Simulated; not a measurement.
With PBE+D3(BJ) in a plane-wave PAW code, TiSe2 in the CdI2 type structure (P-3m1) relaxes to a = 3.482 Å, c = 5.863 Å. Se has 3 nearest neighbours from 2.54 Å (trigonal pyramidal); Ti has 6 nearest neighbours from 2.54 Å (octahedral). Against the elements it lies at -1.12 eV/atom, with no fitted shifts.

Electronic character: metallic (no gap). Gap from PBE+D3(BJ) with spin–orbit coupling: none (metallic).

The bulk modulus is 39.4 GPa. The relaxed-ion elastic constants in GPa are C11 = 117, C12 = 25.5, C13 = 18.6, C14 = -7.1, C33 = 58.8, C44 = 21.8. The elastic constants imply a Debye temperature near 283 K. The highest mode at Γ lies at 312 cm⁻¹. Bader charges are Se -0.78, Ti +1.56 e.

Measured, for comparison: a (Å) 3.536 [temperature not stated; as given in Torbjörn Björkman, The Journal of Chemical Physics (2014), arXiv:1406.2436] against 3.482; c (Å) 5.996 [temperature not stated; as given in Torbjörn Björkman, The Journal of Chemical Physics (2014), arXiv:1406.2436] against 5.863; C33 (GPa) 39.0 [temperature not stated; sources disagree; as given in T Björkman, A Gulans, A V Krasheninnikov et al., Journal of Physics Condensed Matter (2012), arXiv:1206.3542] against 58.8. The calculation is for a static lattice.

The cell was relaxed with PBE+D3(BJ) under the symmetry of its start; of distortions, only those at the zone centre were tested. The run is not spin-polarised. As this level gives no gap, shear constants depend on the k-mesh and smearing (Fermi–Dirac, 0.1 eV here). As this level gives no gap, phonon frequencies hold no LO–TO term and depend on the k-mesh and smearing (Fermi–Dirac, 0.1 eV here). The references are the lowest solids computed at this level, not always the standard phases. Spin–orbit coupling is left out wherever it is not named.

Potentials: the later of the program's two PAW sets.
